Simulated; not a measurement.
# BSi₂H (triplet): relaxing a cheap start

Where does this start of BSi₂H (triplet) end when it is relaxed?

The runs use an electronic-structure code, Gaussian basis; UKS PBE0/def2-TZVP.

## 1. The starting structure

4 atoms, charge 0, spin multiplicity 3.

Atoms are counted from 1 here; the program's logs count them from 0.

Bond lengths: B1–Si2 1.835 Å, Si2–Si3 2.228 Å, Si2–H4 1.544 Å. Angles: B1–Si2–Si3 160.0°, B1–Si2–H4 104.4°, Si3–Si2–H4 95.6°.

As a file:

```
atom    x (Å)    y (Å)    z (Å)
  B1  -2.4256  -0.1737   0.0018
 Si2  -0.6240   0.1772   0.0002
 Si3   1.5768  -0.1720  -0.0009
  H4  -0.5333   1.7186  -0.0016
```

The start was built by rule and, where that kept it together, relaxed with GFN2-xTB. Sticks and bond lists go by distance. 

## 2. The run

Contents of in.yaml:

```yaml
crystal:
  periodic: [false, false, false]
  atoms:
    - {symbol: B, position_ang: [-2.425578, -0.173733, 0.001832]}
    - {symbol: Si, position_ang: [-0.623966, 0.177165, 0.000216]}
    - {symbol: Si, position_ang: [1.576786, -0.171968, -0.000863]}
    - {symbol: H, position_ang: [-0.533280, 1.718600, -0.001618]}
basis:
  gaussian: {orbitals: def2-TZVP}
magnetization: {spin_polarized: true, initial_magnetization: 2}
hamiltonian: {xc: pbe0}
relax: {f_tol: 0.004, max_steps: 80}
```

On the command line:

```sh
> dft run in.yaml --threads 1 --pin off --events-out ev --progress --plain --max-ram 2176MiB
```

Standard output:

```text
Functional definition: PBE0
  name "PBE0"
  cite "Adamo & Barone, J. Chem. Phys. 110, 6158 (1999) doi:10.1063/1.478522"
  cite "Perdew, Burke & Ernzerhof, Phys. Rev. Lett. 77, 3865 (1996) doi:10.1103/PhysRevLett.77.3865"
  parent pbe
  parameter a = 0.25
  parameter kappa = 0.804
  parameter beta = 0.06672455060314922
  exchange = (1 - a)*pbe_x(kappa = kappa, mu = beta*pi^2/3) + a*exact_x
  correlation = pbe_c(beta = beta)
749 factors; their error is unknown
mean field evaluation 1: about -16427.2404 eV, gradient 2.4e1 eV
mean field evaluation 2: about -16365.3425 eV, gradient 7.8e1 eV
mean field evaluation 4: about -16432.9030 eV, gradient 4.0e0 eV
mean field evaluation 8: about -16433.1369 eV, gradient 6.2e-1 eV
mean field evaluation 16: about -16433.2910 eV, gradient 9.1e-2 eV
mean field evaluation 32: about -16427.2404 eV, gradient 2.4e1 eV
mean field evaluation 64: about -16433.3332 eV, gradient 7.9e-1 eV
mean field -16433.34647379 eV, -603.9143439895 hartree, gradient 9.5e-6 eV, S^2 2.208267; 10 other end points of the search recorded, 0 dependent functions left out
the calculation of the forces begins
reference -16433.34650140 eV, -603.9143450042 hartree; 18, 16 occupied and 93, 95 virtual orbitals, 749 factors
WARN: the results are in doubt because the forces break the atoms' symmetry
relax step   1: F+E_penalty+E_count = -16433.34647379 eV  Δ(F+E_penalty+E_count) = +0.000e0 eV  max|allowed force component| = 1.039e0 eV/Å  Δτ_max = 0.0000 Å  (330 SCF iters, accepted)
these checks for a lower state are left out or cut short: starts, cluster_reference, orbital_swaps, neighbouring_geometries, increment
749 factors; their error is unknown
mean field -16433.45168550 eV, -603.9182104486 hartree, gradient 7.8e-6 eV, S^2 2.274327; 0 other end points of the search recorded, 0 dependent functions left out
the calculation of the forces begins
reference -16433.45171302 eV, -603.9182114600 hartree; 18, 16 occupied and 93, 95 virtual orbitals, 749 factors
relax step   2: F+E_penalty+E_count = -16433.45168550 eV  Δ(F+E_penalty+E_count) = -1.052e-1 eV  max|allowed force component| = 7.167e-1 eV/Å  Δτ_max = 0.0969 Å  (84 SCF iters, accepted)
these checks for a lower state are left out or cut short: starts, cluster_reference, orbital_swaps, neighbouring_geometries, increment
749 factors; their error is unknown
mean field evaluation 96: about -16433.5238 eV, gradient 3.5e-1 eV
mean field -16433.59340870 eV, -603.9234186801 hartree, gradient 9.7e-6 eV, S^2 2.240685; 0 other end points of the search recorded, 0 dependent functions left out
the calculation of the forces begins
reference -16433.59343610 eV, -603.9234196870 hartree; 18, 16 occupied and 93, 95 virtual orbitals, 749 factors
relax step   3: F+E_penalty+E_count = -16433.59340870 eV  Δ(F+E_penalty+E_count) = -1.417e-1 eV  max|allowed force component| = 6.509e-1 eV/Å  Δτ_max = 0.1542 Å  (81 SCF iters, accepted)
these checks for a lower state are left out or cut short: starts, cluster_reference, orbital_swaps, neighbouring_geometries, increment
749 factors; their error is unknown
mean field -16433.72691054 eV, -603.9283247823 hartree, gradient 1.1e-5 eV, S^2 2.171764; 0 other end points of the search recorded, 0 dependent functions left out
the calculation of the forces begins
reference -16433.72693808 eV, -603.9283257941 hartree; 18, 16 occupied and 93, 95 virtual orbitals, 749 factors
relax step   4: F+E_penalty+E_count = -16433.72691054 eV  Δ(F+E_penalty+E_count) = -1.335e-1 eV  max|allowed force component| = 8.671e-1 eV/Å  Δτ_max = 0.1974 Å  (75 SCF iters, accepted)
these checks for a lower state are left out or cut short: starts, cluster_reference, orbital_swaps, neighbouring_geometries, increment
749 factors; their error is unknown
mean field evaluation 128: about -16433.9016 eV, gradient 6.5e-4 eV
mean field -16433.90162094 eV, -603.9347452708 hartree, gradient 6.7e-6 eV, S^2 2.143327; 0 other end points of the search recorded, 0 dependent functions left out
the calculation of the forces begins
reference -16433.90164859 eV, -603.9347462872 hartree; 18, 16 occupied and 93, 95 virtual orbitals, 749 factors
relax step   5: F+E_penalty+E_count = -16433.90162094 eV  Δ(F+E_penalty+E_count) = -1.747e-1 eV  max|allowed force component| = 9.284e-1 eV/Å  Δτ_max = 0.1953 Å  (81 SCF iters, accepted)
these checks for a lower state are left out or cut short: starts, cluster_reference, orbital_swaps, neighbouring_geometries, increment
749 factors; their error is unknown
mean field -16434.18248662 eV, -603.9450668941 hartree, gradient 2.3e-5 eV, S^2 2.085636; 0 other end points of the search recorded, 0 dependent functions left out
the calculation of the forces begins
reference -16434.18251395 eV, -603.9450678987 hartree; 18, 16 occupied and 93, 95 virtual orbitals, 749 factors
relax step   6: F+E_penalty+E_count = -16434.18248662 eV  Δ(F+E_penalty+E_count) = -2.809e-1 eV  max|allowed force component| = 1.308e0 eV/Å  Δτ_max = 0.1953 Å  (74 SCF iters, accepted)
these checks for a lower state are left out or cut short: starts, cluster_reference, orbital_swaps, neighbouring_geometries, increment
749 factors; their error is unknown
mean field -16434.54342018 eV, -603.9583309581 hartree, gradient 1.9e-5 eV, S^2 2.041306; 0 other end points of the search recorded, 0 dependent functions left out
the calculation of the forces begins
reference -16434.54344704 eV, -603.9583319449 hartree; 18, 16 occupied and 93, 95 virtual orbitals, 749 factors
relax step   7: F+E_penalty+E_count = -16434.54342018 eV  Δ(F+E_penalty+E_count) = -3.609e-1 eV  max|allowed force component| = 1.389e0 eV/Å  Δτ_max = 0.1931 Å  (55 SCF iters, accepted)
these checks for a lower state are left out or cut short: starts, cluster_reference, orbital_swaps, neighbouring_geometries, increment
749 factors; their error is unknown
mean field -16434.98589870 eV, -603.9745917438 hartree, gradient 2.3e-5 eV, S^2 2.025555; 0 other end points of the search recorded, 0 dependent functions left out
the calculation of the forces begins
reference -16434.98592500 eV, -603.9745927104 hartree; 18, 16 occupied and 93, 95 virtual orbitals, 749 factors
relax step   8: F+E_penalty+E_count = -16434.98589870 eV  Δ(F+E_penalty+E_count) = -4.425e-1 eV  max|allowed force component| = 1.527e0 eV/Å  Δτ_max = 0.1950 Å  (47 SCF iters, accepted)
these checks for a lower state are left out or cut short: starts, cluster_reference, orbital_swaps, neighbouring_geometries, increment
749 factors; their error is unknown
mean field evaluation 160: about -16435.4586 eV, gradient 6.3e-1 eV
mean field -16435.54932190 eV, -603.9952971642 hartree, gradient 2.2e-5 eV, S^2 2.021927; 0 other end points of the search recorded, 0 dependent functions left out
the calculation of the forces begins
reference -16435.54934808 eV, -603.9952981266 hartree; 18, 16 occupied and 93, 95 virtual orbitals, 749 factors
relax step   9: F+E_penalty+E_count = -16435.54932190 eV  Δ(F+E_penalty+E_count) = -5.634e-1 eV  max|allowed force component| = 1.489e0 eV/Å  Δτ_max = 0.1949 Å  (45 SCF iters, accepted)
these checks for a lower state are left out or cut short: starts, cluster_reference, orbital_swaps, neighbouring_geometries, increment
749 factors; their error is unknown
mean field -16435.80314569 eV, -604.0046250165 hartree, gradient 1.7e-5 eV, S^2 2.021021; 0 other end points of the search recorded, 0 dependent functions left out
the calculation of the forces begins
reference -16435.80317212 eV, -604.0046259877 hartree; 18, 16 occupied and 93, 95 virtual orbitals, 749 factors
relax step  10: F+E_penalty+E_count = -16435.80314569 eV  Δ(F+E_penalty+E_count) = -2.538e-1 eV  max|allowed force component| = 2.740e-1 eV/Å  Δτ_max = 0.1291 Å  (44 SCF iters, accepted)
these checks for a lower state are left out or cut short: starts, cluster_reference, orbital_swaps, neighbouring_geometries, increment
749 factors; their error is unknown
mean field -16435.80825037 eV, -604.0048126102 hartree, gradient 2.5e-5 eV, S^2 2.021682; 0 other end points of the search recorded, 0 dependent functions left out
the calculation of the forces begins
reference -16435.80827678 eV, -604.0048135807 hartree; 18, 16 occupied and 93, 95 virtual orbitals, 749 factors
relax step  11: F+E_penalty+E_count = -16435.80825037 eV  Δ(F+E_penalty+E_count) = -5.105e-3 eV  max|allowed force component| = 7.495e-2 eV/Å  Δτ_max = 0.0228 Å  (40 SCF iters, accepted)
these checks for a lower state are left out or cut short: starts, cluster_reference, orbital_swaps, neighbouring_geometries, increment
749 factors; their error is unknown
mean field -16435.80939022 eV, -604.0048544988 hartree, gradient 1.2e-5 eV, S^2 2.023306; 0 other end points of the search recorded, 0 dependent functions left out
the calculation of the forces begins
reference -16435.80941653 eV, -604.0048554659 hartree; 18, 16 occupied and 93, 95 virtual orbitals, 749 factors
relax step  12: F+E_penalty+E_count = -16435.80939022 eV  Δ(F+E_penalty+E_count) = -1.140e-3 eV  max|allowed force component| = 1.617e-1 eV/Å  Δτ_max = 0.0417 Å  (41 SCF iters, accepted)
these checks for a lower state are left out or cut short: starts, cluster_reference, orbital_swaps, neighbouring_geometries, increment
749 factors; their error is unknown
mean field evaluation 192: about -16435.8105 eV, gradient 8.4e-2 eV
mean field -16435.81052368 eV, -604.0048961528 hartree, gradient 1.4e-5 eV, S^2 2.023098; 0 other end points of the search recorded, 0 dependent functions left out
the calculation of the forces begins
reference -16435.81055002 eV, -604.0048971207 hartree; 18, 16 occupied and 93, 95 virtual orbitals, 749 factors
relax step  13: F+E_penalty+E_count = -16435.81052368 eV  Δ(F+E_penalty+E_count) = -1.133e-3 eV  max|allowed force component| = 1.080e-2 eV/Å  Δτ_max = 0.0119 Å  (39 SCF iters, accepted)
these checks for a lower state are left out or cut short: starts, cluster_reference, orbital_swaps, neighbouring_geometries, increment
749 factors; their error is unknown
mean field -16435.81053643 eV, -604.0048966213 hartree, gradient 5.6e-5 eV, S^2 2.023131; 0 other end points of the search recorded, 0 dependent functions left out
the calculation of the forces begins
reference -16435.81056277 eV, -604.0048975892 hartree; 18, 16 occupied and 93, 95 virtual orbitals, 749 factors
relax step  14: F+E_penalty+E_count = -16435.81053643 eV  Δ(F+E_penalty+E_count) = -1.275e-5 eV  max|allowed force component| = 1.728e-3 eV/Å  Δτ_max = 0.0008 Å  (29 SCF iters, accepted)
749 factors; their error is unknown
mean field evaluation 224: about -16434.7952 eV, gradient 4.4e0 eV
mean field -16435.81053643 eV, -604.0048966213 hartree, gradient 5.6e-5 eV, S^2 2.023131; 3 other end points of the search recorded, 0 dependent functions left out
the calculation of the forces begins
reference -16435.81056277 eV, -604.0048975892 hartree; 18, 16 occupied and 93, 95 virtual orbitals, 749 factors
Total energy: -16435.81056277 eV, -604.0048975892 hartree
Atom 0 at    -1.273640    -0.783461     0.003210 Å, force     0.000800     0.000499    -0.000009 eV/Å
Atom 1 at    -0.392553     0.956898    -0.001487 Å, force    -0.000586     0.000278     0.000155 eV/Å
Atom 2 at     0.663554    -0.940538     0.001321 Å, force     0.000356    -0.001728    -0.000055 eV/Å
Atom 3 at    -1.003399     2.317164    -0.003477 Å, force    -0.000571     0.000952    -0.000091 eV/Å
Dipole moment:     0.159951     0.268040    -0.000742 e Å
```

Run time: 1.9 min. Hardware: 1 thread of Arm Neoverse V1, shared host; peak memory 0.29 GiB.

Step by step:

```
step  energy from step 1 (eV)  largest force component (eV/Å)
   1                   0.0000                          1.0394
   2                  -0.1052                          0.7167
   3                  -0.2469                          0.6509
   4                  -0.3804                          0.8671
   5                  -0.5551                          0.9284
   6                  -0.8360                          1.3077
   7                  -1.1969                          1.3894
   8                  -1.6394                          1.5269
   9                  -2.2028                          1.4889
  10                  -2.4567                          0.2740
  11                  -2.4618                          0.0749
  12                  -2.4629                          0.1617
  13                  -2.4640                          0.0108
  14                  -2.4641                          0.0017
```

Bonds that changed most:

```
   bond  before (Å)  after (Å)  change (Å)
 B1–Si3       4.002      1.944      -2.059
 B1–Si2       1.835      1.951      +0.115
Si2–Si3       2.228      2.172      -0.057
 Si2–H4       1.544      1.491      -0.053
```

Mulliken charges at the end point, from the report:

```
atom  value (e)
  B1      -0.03
 Si2      -0.01
 Si3      -0.01
  H4       0.04
```

At the end: Bond lengths: B1–Si2 1.951 Å, B1–Si3 1.944 Å, Si2–Si3 2.172 Å, Si2–H4 1.491 Å. Angles: Si2–B1–Si3 67.8°, B1–Si2–Si3 56.0°, B1–Si2–H4 129.0°, Si3–Si2–H4 175.1°, B1–Si3–Si2 56.3°.

## 3. Summary of results

| quantity | value |
| --- | --- |
| steps | 14 |
| energy gained | 2.464 eV |
| shift from the start (rms) | 1.043 Å |
| total energy | -16435.8106 eV |
| dipole moment | 1.50 D |
| ⟨S²⟩ | 2.023 |

In words: By distance, B1–Si3 formed. B1–Si3 went from 4.002 to 1.944 Å. No vibrations were run, so this is a stationary point, not a proven minimum, and this spin need not be the ground state's.
